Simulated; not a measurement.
# CH2N (doublet): wave-function methods side by side at distance N1–C2 = 1.485 Å, cc-pVDZ

Aim: climb from Hartree-Fock through coupled cluster and multireference methods for CH2N (doublet) at one geometry and basis, and see what each rung misses.

Method: cc-pVDZ, core rule «outside noble gas», up to 2 orbitals frozen; program: unnamed code, Gaussian basis.

To be run: UHF; CCSD(T) on ROHF; CCSD(T) on UHF; BCCD(T) on ROHF; CISD; CCSDT(Q) on ROHF; CCSDT(Q) on UHF; CASSCF and MRCISD+Q, 3 electrons in 3 orbitals; CASSCF and NEVPT2, 3 electrons in 3 orbitals; CASSCF and MRCISD+Q, 11 electrons in 10 orbitals; CASSCF and NEVPT2, 11 electrons in 10 orbitals.

22 further runs of the same task are left out: 4 for a known fault of the program, 15 that didn't finish, 3 set aside as unsound or not needed.

## 1. The geometry

The geometry derives from a PBE0/def2-TZVP stationary point (not a proven minimum). One bond is set to the value named and the two fragments are kept rigid.

4 atoms, charge 0, spin multiplicity 2.

Atoms are counted from 1 here; the program's logs count them from 0.

Bond lengths: N1–C2 1.485 Å, C2–H3 1.099 Å, C2–H4 1.099 Å. Angles: N1–C2–H3 121.4°, N1–C2–H4 121.4°, H3–C2–H4 117.1°.

In the tables R marks a restricted open-shell determinant and U an unrestricted one; 'valence' is the active space of 11 electrons in 10 orbitals; 'pair' is the active space of 3 electrons in 3 orbitals; energies count from the table's Hartree-Fock row.

## 2. UHF

Input file in.yaml:

```yaml
crystal:
  periodic: [false, false, false]
  atoms:
    - {symbol: N, position_ang: [0.000000, 0.000000, 0.784226]}
    - {symbol: C, position_ang: [0.000000, 0.000000, -0.700774]}
    - {symbol: H, position_ang: [0.000000, -0.937350, -1.273703]}
    - {symbol: H, position_ang: [0.000000, 0.937349, -1.273703]}
basis:
  gaussian: {orbitals: cc-pVDZ}
magnetization: {spin_polarized: true, initial_magnetization: 1}
hamiltonian: {xc: hf}
output: {orbitals: {seedname: orbitals}}
```

Started as:

```bash
dft run in.yaml --threads 1 --pin off --events-out ev --progress --plain --max-ram 2393MiB
```

The log of the run:

```text
Functional definition: HF
  name "HF"
  cite "Fock, Z. Phys. 61, 126 (1930) doi:10.1007/BF01340294"
  parent pbe
  exchange = exact_x
  correlation = 0
355 factors; integrals over basis functions are off by at most 1.1e-3 eV
mean field evaluation 1: about -2539.4746 eV, gradient 1.2e1 eV
mean field evaluation 2: about -2539.4758 eV, gradient 1.2e1 eV
mean field evaluation 4: about -2540.8043 eV, gradient 3.5e0 eV
mean field evaluation 8: about -2540.7639 eV, gradient 6.8e-1 eV
mean field evaluation 16: about -2541.7915 eV, gradient 3.0e-5 eV
mean field -2541.79148432 eV, -93.4091141606 hartree, gradient 3.0e-5 eV, S^2 1.442241; 1 other end points of the search recorded, 0 dependent functions left out
reference -2541.79148432 eV, -93.4091141606 hartree; 8, 7 occupied and 30, 31 virtual orbitals, 355 factors
Total energy: -2541.79148432 eV, -93.4091141606 hartree
```

Wall time 0.24 s (1 thread of Intel Xeon 6975P-C, shared host).

From the report: ⟨S²⟩ of the determinant 1.442 (pure doublet: 0.75). The determinant is far from a pure spin state, so its energy mixes those of several spin states (harmless only where they are near-degenerate, as at dissociation).

## 3. CCSD(T) on ROHF

in.yaml, as its differences from that of step 2:

```diff
@@ -9,4 +9,3 @@
   gaussian: {orbitals: cc-pVDZ}
-magnetization: {spin_polarized: true, initial_magnetization: 1}
-hamiltonian: {xc: hf}
-output: {orbitals: {seedname: orbitals}}
+magnetization: {spin_polarized: false, initial_magnetization: 1}
+correlation: {method: ccsd_t, electrons: outside_noble_gas}
```

Launched as before.

The log of the run, cut to the lines that bear on the results:

```text
Functional definition: HF
  name "HF"
  cite "Fock, Z. Phys. 61, 126 (1930) doi:10.1007/BF01340294"
  parent pbe
[...]
355 factors; integrals over basis functions are off by at most 1.1e-3 eV
[...]
mean field -2540.69390562 eV, -93.3687788874 hartree, gradient 1.3e-6 eV, S^2 0.750000; 7 other end points of the search recorded, 0 dependent functions left out
[...]
determinant -2540.69390562 eV, -93.3687788874 hartree, with singles and doubles -2549.27261265 eV, -93.6840405557 hartree
determinant -2538.54131984 eV, -93.2896728189 hartree, with singles and doubles -2546.22392155 eV, -93.5720032242 hartree
determinant -2537.95909262 eV, -93.2682763635 hartree, with singles and doubles -2545.70522457 eV, -93.5529414619 hartree
determinant -2540.57784369 eV, -93.3645136901 hartree, with singles and doubles -2549.26067707 eV, -93.6836019313 hartree
determinant -2540.57784369 eV, -93.3645136901 hartree, with singles and doubles -2549.26307674 eV, -93.6836901177 hartree
determinant -2540.69390562 eV, -93.3687788874 hartree, with singles and doubles -2549.27528600 eV, -93.6841387998 hartree
unrestricted determinant -2541.79148432 eV, -93.4091141606 hartree, S^2 1.4422
2 core orbitals not correlated: weight in the atoms' cores, before any rotation towards them, 1.000 or more for the frozen orbitals, at most 0.000 for the correlated occupied ones
reference -2540.69390562 eV, -93.3687788874 hartree; 6, 5 occupied and 30, 31 virtual orbitals, 355 factors
second order -7.75418055 eV of doubles, -0.08338956 eV of singles
cycle   1  -8.58137983 eV  change    5.5e-7 eV  update   1.5e-6
perturbative correction -0.37338371 eV, -0.0137215984 hartree
Total energy: -2549.64866917 eV, -93.6978603781 hartree
```

Run time: 2.1 s. Hardware: 1 thread of Intel Xeon 6975P-C, shared host.

From the report: correlation -8.9548 eV; T1 0.033; largest double amplitude 0.20.

## 4. CCSD(T) on UHF

in.yaml, as its differences from that of step 3:

```diff
@@ -9,3 +9,3 @@
   gaussian: {orbitals: cc-pVDZ}
-magnetization: {spin_polarized: false, initial_magnetization: 1}
+magnetization: {spin_polarized: true, initial_magnetization: 1}
 correlation: {method: ccsd_t, electrons: outside_noble_gas}
```

Launched as before.

The log of the run, cut to the lines that bear on the results:

```text
Functional definition: HF
  name "HF"
  cite "Fock, Z. Phys. 61, 126 (1930) doi:10.1007/BF01340294"
  parent pbe
[...]
355 factors; integrals over basis functions are off by at most 1.1e-3 eV
[...]
mean field -2541.79148432 eV, -93.4091141606 hartree, gradient 2.3e-6 eV, S^2 1.442241; 6 other end points of the search recorded, 0 dependent functions left out
determinant -2541.79148432 eV, -93.4091141606 hartree, with singles and doubles -2549.25437989 eV, -93.6833705141 hartree
determinant -2541.01519843 eV, -93.3805861804 hartree, with singles and doubles -2549.13045909 eV, -93.6788165090 hartree
determinant -2539.28759149 eV, -93.3170977963 hartree, with singles and doubles -2546.05094413 eV, -93.5656464215 hartree
determinant -2538.61592668 eV, -93.2924145697 hartree, with singles and doubles -2546.22648816 eV, -93.5720975455 hartree
determinant -2541.79148432 eV, -93.4091141606 hartree, with singles and doubles -2549.28502698 eV, -93.6844967741 hartree
determinant -2541.01519843 eV, -93.3805861804 hartree, with singles and doubles -2549.18423170 eV, -93.6807926160 hartree
determinant -2540.76778223 eV, -93.3714938028 hartree, with singles and doubles -2549.26339486 eV, -93.6837018083 hartree
determinant -2540.76778223 eV, -93.3714938028 hartree, with singles and doubles -2549.26497877 eV, -93.6837600158 hartree
2 core orbitals not correlated: weight in the atoms' cores, before any rotation towards them, 1.000 or more for the frozen orbitals, at most 0.000 for the correlated occupied ones
reference -2541.79148432 eV, -93.4091141606 hartree; 6, 5 occupied and 30, 31 virtual orbitals, 355 factors
second order -6.10794011 eV of doubles, -0.00000000 eV of singles
cycle   1  -7.49354050 eV  change    2.2e-6 eV  update   1.9e-6
perturbative correction -0.30027131 eV, -0.0110347671 hartree
Total energy: -2549.58529613 eV, -93.6955314619 hartree
```

Run time: 2.6 s. Hardware: 1 thread of Intel Xeon 6975P-C, shared host.

From the report: ⟨S²⟩ of the determinant 1.442 (pure doublet: 0.75); correlation -7.7938 eV; T1 0.073; largest double amplitude 0.20. The determinant is far from a pure spin state, so its energy mixes those of several spin states (harmless only where they are near-degenerate, as at dissociation).

## 5. BCCD(T) on ROHF

in.yaml, as its differences from that of step 4:

```diff
@@ -9,3 +9,3 @@
   gaussian: {orbitals: cc-pVDZ}
-magnetization: {spin_polarized: true, initial_magnetization: 1}
-correlation: {method: ccsd_t, electrons: outside_noble_gas}
+magnetization: {spin_polarized: false, initial_magnetization: 1}
+correlation: {method: bccd_t, electrons: outside_noble_gas}
```

The command is unchanged.

The log of the run, cut to the lines that bear on the results:

```text
Functional definition: HF
  name "HF"
  cite "Fock, Z. Phys. 61, 126 (1930) doi:10.1007/BF01340294"
  parent pbe
[...]
355 factors; integrals over basis functions are off by at most 1.1e-3 eV
[...]
mean field -2540.69390562 eV, -93.3687788874 hartree, gradient 1.3e-6 eV, S^2 0.750000; 7 other end points of the search recorded, 0 dependent functions left out
[...]
determinant -2540.69390562 eV, -93.3687788874 hartree, with singles and doubles -2549.27261265 eV, -93.6840405557 hartree
determinant -2538.54131984 eV, -93.2896728189 hartree, with singles and doubles -2546.22392155 eV, -93.5720032242 hartree
determinant -2537.95909262 eV, -93.2682763635 hartree, with singles and doubles -2545.70522457 eV, -93.5529414619 hartree
determinant -2540.57784369 eV, -93.3645136901 hartree, with singles and doubles -2549.26067707 eV, -93.6836019313 hartree
determinant -2540.57784369 eV, -93.3645136901 hartree, with singles and doubles -2549.26307674 eV, -93.6836901177 hartree
determinant -2540.69390562 eV, -93.3687788874 hartree, with singles and doubles -2549.27528600 eV, -93.6841387998 hartree
unrestricted determinant -2541.79148432 eV, -93.4091141606 hartree, S^2 1.4422
2 core orbitals not correlated: weight in the atoms' cores, before any rotation towards them, 1.000 or more for the frozen orbitals, at most 0.000 for the correlated occupied ones
reference -2540.69390562 eV, -93.3687788874 hartree; 6, 5 occupied and 30, 31 virtual orbitals, 355 factors
second order -7.75418055 eV of doubles, -0.08338956 eV of singles
cycle   1  -8.55199837 eV  change    2.9e-2 eV  update   1.9e-2
[...]
cycle  12  -8.56510331 eV  change    2.3e-6 eV  update   8.6e-6
perturbative correction -0.38208363 eV, -0.0140413142 hartree
Total energy: -2549.64109256 eV, -93.6975819427 hartree
```

Run time: 2.4 s. Hardware: 1 thread of Intel Xeon 6975P-C, shared host.

From the report: correlation -8.9472 eV; largest double amplitude 0.19.

## 6. CISD

in.yaml, as its differences from that of step 5:

```diff
@@ -10,2 +10,2 @@
 magnetization: {spin_polarized: false, initial_magnetization: 1}
-correlation: {method: bccd_t, electrons: outside_noble_gas}
+correlation: {active_space: {ras: {orbitals: [5, 1, 30], electrons: 11, max_holes: 2, max_particles: 2}, fixed_orbitals: true}}
```

The command is unchanged.

The log of the run:

```text
Functional definition: HF
  name "HF"
  cite "Fock, Z. Phys. 61, 126 (1930) doi:10.1007/BF01340294"
  parent pbe
  exchange = exact_x
  correlation = 0
355 factors; integrals over basis functions are off by at most 1.1e-3 eV
mean field evaluation 1: about -2539.3563 eV, gradient 1.5e1 eV
mean field evaluation 2: about -2539.3575 eV, gradient 1.5e1 eV
mean field evaluation 4: about -2540.6478 eV, gradient 3.7e0 eV
mean field evaluation 8: about -2540.6939 eV, gradient 6.6e-4 eV
mean field evaluation 16: about -2537.9583 eV, gradient 3.6e-1 eV
mean field evaluation 32: about -2537.9560 eV, gradient 5.8e-1 eV
mean field evaluation 64: about -2537.8227 eV, gradient 2.4e0 eV
mean field -2540.69390562 eV, -93.3687788874 hartree, gradient 1.3e-6 eV, S^2 0.750000; 7 other end points of the search recorded, 0 dependent functions left out
reference -2540.69390562 eV, -93.3687788874 hartree; 8, 7 occupied and 30, 31 virtual orbitals, 355 factors
state -2548.52566554 eV, -93.6565907559 hartree
Total energy: -2548.52566554 eV, -93.6565907559 hartree
```

Wall time 2.6 s (1 thread of Intel Xeon 6975P-C, shared host).

From the report: 15,794 determinants.

## 7. CCSDT(Q) on ROHF

in.yaml, as its differences from that of step 6:

```diff
@@ -10,2 +10,2 @@
 magnetization: {spin_polarized: false, initial_magnetization: 1}
-correlation: {active_space: {ras: {orbitals: [5, 1, 30], electrons: 11, max_holes: 2, max_particles: 2}, fixed_orbitals: true}}
+correlation: {method: ccsdt_q, electrons: outside_noble_gas}
```

Same command.

The log of the run, cut to the lines that bear on the results:

```text
Functional definition: HF
  name "HF"
  cite "Fock, Z. Phys. 61, 126 (1930) doi:10.1007/BF01340294"
  parent pbe
[...]
697 factors; integrals over basis functions are off by at most 1.6e-7 eV
[...]
mean field -2540.69392343 eV, -93.3687795419 hartree, gradient 1.3e-6 eV, S^2 0.750000; 7 other end points of the search recorded, 0 dependent functions left out
[...]
determinant -2540.69392343 eV, -93.3687795419 hartree, with singles and doubles -2549.27261622 eV, -93.6840406870 hartree
determinant -2538.54134137 eV, -93.2896736101 hartree, with singles and doubles -2546.22392937 eV, -93.5720035117 hartree
determinant -2537.95911889 eV, -93.2682773289 hartree, with singles and doubles -2545.70523978 eV, -93.5529420210 hartree
determinant -2540.57786194 eV, -93.3645143609 hartree, with singles and doubles -2549.26067824 eV, -93.6836019743 hartree
determinant -2540.57786194 eV, -93.3645143609 hartree, with singles and doubles -2549.26307965 eV, -93.6836902247 hartree
determinant -2540.69392343 eV, -93.3687795419 hartree, with singles and doubles -2549.27528810 eV, -93.6841388769 hartree
unrestricted determinant -2541.79150099 eV, -93.4091147733 hartree, S^2 1.4422
2 core orbitals not correlated: weight in the atoms' cores, before any rotation towards them, 1.000 or more for the frozen orbitals, at most 0.000 for the correlated occupied ones
reference -2540.69392343 eV, -93.3687795419 hartree; 6, 5 occupied and 30, 31 virtual orbitals, 697 factors
second order -7.75419538 eV of doubles, -0.08338939 eV of singles
cycle   1  -8.07359938 eV  change   -2.3e-1 eV  update   1.1e-1
[...]
cycle  25  -8.98353388 eV  change   -4.1e-7 eV  update   3.4e-7
perturbative correction -0.03969135 eV, -0.0014586302 hartree
Total energy: -2549.71714866 eV, -93.7003769530 hartree
```

Run time: 18 s. Hardware: 1 thread of Intel Xeon 6975P-C, shared host; peak memory 0.32 GiB.

From the report: correlation -9.0232 eV; T1 0.031; largest double amplitude 0.23.

## 8. CCSDT(Q) on UHF

in.yaml, as its differences from that of step 7:

```diff
@@ -9,3 +9,3 @@
   gaussian: {orbitals: cc-pVDZ}
-magnetization: {spin_polarized: false, initial_magnetization: 1}
+magnetization: {spin_polarized: true, initial_magnetization: 1}
 correlation: {method: ccsdt_q, electrons: outside_noble_gas}
```

Same command.

The log of the run, cut to the lines that bear on the results:

```text
Functional definition: HF
  name "HF"
  cite "Fock, Z. Phys. 61, 126 (1930) doi:10.1007/BF01340294"
  parent pbe
[...]
697 factors; integrals over basis functions are off by at most 1.6e-7 eV
[...]
mean field -2541.79150099 eV, -93.4091147733 hartree, gradient 2.3e-6 eV, S^2 1.442241; 6 other end points of the search recorded, 0 dependent functions left out
determinant -2541.79150099 eV, -93.4091147733 hartree, with singles and doubles -2549.25438242 eV, -93.6833706072 hartree
determinant -2541.01522144 eV, -93.3805870261 hartree, with singles and doubles -2549.13046464 eV, -93.6788167128 hartree
determinant -2539.28761280 eV, -93.3170985796 hartree, with singles and doubles -2546.05095515 eV, -93.5656468264 hartree
determinant -2538.61594804 eV, -93.2924153549 hartree, with singles and doubles -2546.22649577 eV, -93.5720978254 hartree
determinant -2541.79150099 eV, -93.4091147733 hartree, with singles and doubles -2549.28503033 eV, -93.6844968972 hartree
determinant -2541.01522144 eV, -93.3805870261 hartree, with singles and doubles -2549.18423582 eV, -93.6807927673 hartree
determinant -2540.76780083 eV, -93.3714944862 hartree, with singles and doubles -2549.26339900 eV, -93.6837019605 hartree
determinant -2540.76780083 eV, -93.3714944862 hartree, with singles and doubles -2549.26498067 eV, -93.6837600858 hartree
2 core orbitals not correlated: weight in the atoms' cores, before any rotation towards them, 1.000 or more for the frozen orbitals, at most 0.000 for the correlated occupied ones
reference -2541.79150099 eV, -93.4091147733 hartree; 6, 5 occupied and 30, 31 virtual orbitals, 697 factors
second order -6.10794733 eV of doubles, -0.00000000 eV of singles
cycle   1  -6.73336656 eV  change   -6.3e-1 eV  update   9.2e-2
[...]
cycle  26  -7.89047482 eV  change   -1.8e-7 eV  update   1.2e-7
perturbative correction -0.03866954 eV, -0.0014210792 hartree
Total energy: -2549.72064534 eV, -93.7005054536 hartree
```

Run time: 18 s. Hardware: 1 thread of Intel Xeon 6975P-C, shared host; peak memory 0.29 GiB.

From the report: ⟨S²⟩ of the determinant 1.442 (pure doublet: 0.75); correlation -7.9291 eV; T1 0.087; largest double amplitude 0.27. The determinant is far from a pure spin state, so its energy mixes those of several spin states (harmless only where they are near-degenerate, as at dissociation).

## 9. CASSCF and MRCISD+Q, 3 electrons in 3 orbitals

in.yaml, as its differences from that of step 8:

```diff
@@ -9,3 +9,3 @@
   gaussian: {orbitals: cc-pVDZ}
-magnetization: {spin_polarized: true, initial_magnetization: 1}
-correlation: {method: ccsdt_q, electrons: outside_noble_gas}
+magnetization: {spin_polarized: false, initial_magnetization: 1}
+correlation: {method: fic_mrcisd_q, electrons: outside_noble_gas, active_space: {window: {electrons: 3, orbitals: 3}}}
```

Same command.

The log of the run, cut to the lines that bear on the results:

```text
Functional definition: HF
  name "HF"
  cite "Fock, Z. Phys. 61, 126 (1930) doi:10.1007/BF01340294"
  parent pbe
[...]
355 factors; integrals over basis functions are off by at most 1.1e-3 eV
[...]
mean field -2540.69390562 eV, -93.3687788874 hartree, gradient 1.3e-6 eV, S^2 0.750000; 7 other end points of the search recorded, 0 dependent functions left out
reference -2540.69390562 eV, -93.3687788874 hartree; 8, 7 occupied and 30, 31 virtual orbitals, 355 factors
state -2542.19385578 eV, -93.4239010391 hartree
contracted CI cycle   1: correlation 0.00000000 eV, 0.0000000000 hartree, residual 2.40e1 eV
contracted CI cycle   2: correlation -6.56352569 eV, -0.2412051203 hartree, residual 3.77e0 eV
contracted CI cycle   3: correlation -6.75258274 eV, -0.2481528387 hartree, residual 1.02e0 eV
contracted CI cycle   4: correlation -6.76753786 eV, -0.2487024290 hartree, residual 3.03e-1 eV
contracted CI cycle   5: correlation -6.76893677 eV, -0.2487538381 hartree, residual 1.10e-1 eV
contracted CI cycle   6: correlation -6.76913215 eV, -0.2487610181 hartree, residual 3.65e-2 eV
contracted CI cycle   7: correlation -6.76915624 eV, -0.2487619035 hartree, residual 1.10e-2 eV
contracted CI cycle   8: correlation -6.76915824 eV, -0.2487619771 hartree, residual 3.33e-3 eV
contracted CI cycle   9: correlation -6.76915842 eV, -0.2487619837 hartree, residual 1.07e-3 eV
state -2542.19385578 eV, -93.4239010391 hartree; corrected -2549.59890577 eV, -93.6960316070 hartree
Total energy: -2549.59890577 eV, -93.6960316070 hartree
```

Wall time 0.66 s (1 thread of Intel Xeon 6975P-C, shared host).

From the report: 5 determinants; active occupations 1.78, 1.00, 0.22.

## 10. CASSCF and NEVPT2, 3 electrons in 3 orbitals

in.yaml, as its differences from that of step 9:

```diff
@@ -10,2 +10,2 @@
 magnetization: {spin_polarized: false, initial_magnetization: 1}
-correlation: {method: fic_mrcisd_q, electrons: outside_noble_gas, active_space: {window: {electrons: 3, orbitals: 3}}}
+correlation: {method: sc_nevpt2, electrons: outside_noble_gas, active_space: {window: {electrons: 3, orbitals: 3}}}
```

The command is unchanged.

The log of the run:

```text
Functional definition: HF
  name "HF"
  cite "Fock, Z. Phys. 61, 126 (1930) doi:10.1007/BF01340294"
  parent pbe
  exchange = exact_x
  correlation = 0
355 factors; integrals over basis functions are off by at most 1.1e-3 eV
mean field evaluation 1: about -2539.3563 eV, gradient 1.5e1 eV
mean field evaluation 2: about -2539.3575 eV, gradient 1.5e1 eV
mean field evaluation 4: about -2540.6478 eV, gradient 3.7e0 eV
mean field evaluation 8: about -2540.6939 eV, gradient 6.6e-4 eV
mean field evaluation 16: about -2537.9583 eV, gradient 3.6e-1 eV
mean field evaluation 32: about -2537.9560 eV, gradient 5.8e-1 eV
mean field evaluation 64: about -2537.8227 eV, gradient 2.4e0 eV
mean field -2540.69390562 eV, -93.3687788874 hartree, gradient 1.3e-6 eV, S^2 0.750000; 7 other end points of the search recorded, 0 dependent functions left out
reference -2540.69390562 eV, -93.3687788874 hartree; 8, 7 occupied and 30, 31 virtual orbitals, 355 factors
state -2542.19385578 eV, -93.4239010391 hartree
state -2542.19385578 eV, -93.4239010391 hartree; corrected -2548.67361952 eV, -93.6620279643 hartree
Total energy: -2548.67361952 eV, -93.6620279643 hartree
```

Run time: 0.45 s. Hardware: 1 thread of Intel Xeon 6975P-C, shared host.

From the report: 5 determinants; active occupations 1.78, 1.00, 0.22.

(Part 1 of 2 ends here.)
